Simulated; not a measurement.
We consider 1T (CdI2-type) ZrSe₂, described by PBEsol (plane waves, PAW).

Numerical settings: plane-wave cutoff 500 eV, 12×12×8 k mesh (along the axes of the cell as run), Fermi–Dirac smearing 0.05 eV, scalar-relativistic PAW data made under PBE.

Computed at the level's own relaxed cell.

**Question.** Estimate the equilibrium volume per atom, lattice parameter a, lattice parameter c and band gap that the calculation returns.

**Answer.** 
equilibrium volume per atom: 24.61 Å³/atom
lattice parameter a: 3.728 Å
lattice parameter c: 6.134 Å
band gap: 0.09 eV (under three smearing widths, so not firm)

Measured, for comparison: band gap 1.18 eV (temperature not stated, not corrected to a static lattice, fundamental, indirect, our sources range from 0.90 to 1.20; as tabulated in Rybak et al. (2022), arXiv:2210.12074); lattice constant a 3.77 Å (temperature not stated, not corrected to a static lattice; as tabulated in Björkman (2014), arXiv:1406.2436); lattice parameter c 6.122 Å (temperature not stated, zero-point anharmonic expansion removed (computed with revB86b-DF2); no thermal correction; as tabulated in Björkman (2014), arXiv:1406.2436). Computed (rounded) less measured: lattice constant a -1.1 %, lattice parameter c +0.2 %. A static lattice is as a rule a little smaller and stiffer than an uncorrected measurement, which can account for part of this.

Note: the cell comes from a level without a dispersion term, which matters for the spacing of layers, chains or molecules; the cell has widely spaced layers and the level no dispersion term, so their spacing and the moduli can rest on weak binding.

Spin–orbit coupling is not included.

The computed numbers hold no vibrational or temperature effects.

The program is an electronic-structure code.
